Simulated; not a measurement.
Computed properties of AlRu

AlRu:
```
CELL_PARAMETERS angstrom
      2.98251     0.00000     0.00000
      0.00000     2.98251     0.00000
      0.00000     0.00000     2.98251
ATOMIC_POSITIONS crystal
  Al 0.00000 0.00000 0.00000
  Ru 0.50000 0.50000 0.50000
```

Space group Pm-3m (No. 221), CsCl type; conventional cell a = 2.9825 Å, b = 2.9825 Å, c = 2.9825 Å, α = 90.00°, β = 90.00°, γ = 90.00°.

Method: DFT-r²SCAN with PAW potentials. Geometry: relaxed at this level of theory. Other levels are named where they apply.

### Cell and energy

```json
{
 "volume_per_atom": "13.27 Å³",
 "density": "8.01 g/cm³",
 "Formation energy from the elements (no fitted shifts)": "-0.71 eV/atom"
}
```

### Electronic structure

```json
{
  "electronic_character": "metallic (no gap)",
  "Density of states at the Fermi level": "0.78 states/eV per atom (mean over ±0.08 eV)",
  "Gap with spin–orbit coupling": "none (metallic)"
}
```

### Mechanics

```json
{
  "Bulk modulus (Birch–Murnaghan fit)": "220 GPa",
  "Pressure derivative B′": "4.3"
}
```

### Charges

```json
{
 "bader_charges": "Al +2.07, Ru -2.07 e"
}
```

Measured values beside these (the calculation is for a static lattice, so differences also hold thermal and zero-point effects unless the basis says static lattice):

| quantity | measured | r²SCAN | basis and source |
|---|---|---|---|
| ΔH_f (eV/atom) | -0.64 | -0.71 | room temperature; 298 K; as given in Amanda Wang, Ryan Kingsbury, Matthew McDermott et al., Scientific Reports (2021), doi:10.1038/s41598-021-94550-5 |

Symmetry was held in the r²SCAN relaxation. The run is not spin-polarised. The references are the lowest solids computed at this level, not always the standard phases. Scalar-relativistic: spin–orbit coupling is off unless named, which matters more the heavier the elements.

Potentials: the later of the program's two PAW sets.
